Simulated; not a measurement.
According to plane-wave PAW PBEsol, Al in the fcc (Cu type) structure (Fm-3m) relaxes to a = 4.014 Å. Al has 12 nearest neighbours from 2.84 Å (cuboctahedral).

Electronic character: metallic (no gap).

Measured, for comparison: a (Å) 4.018 [static lattice; 0 K; as given in Daniel Mejia-Rodriguez, S. B. Trickey, Physical review. B. (2018), arXiv:1807.09216] against 4.014. The calculation is for a static lattice.

Symmetry was held in the PBEsol relaxation.

Potentials: the later of the program's two PAW sets.
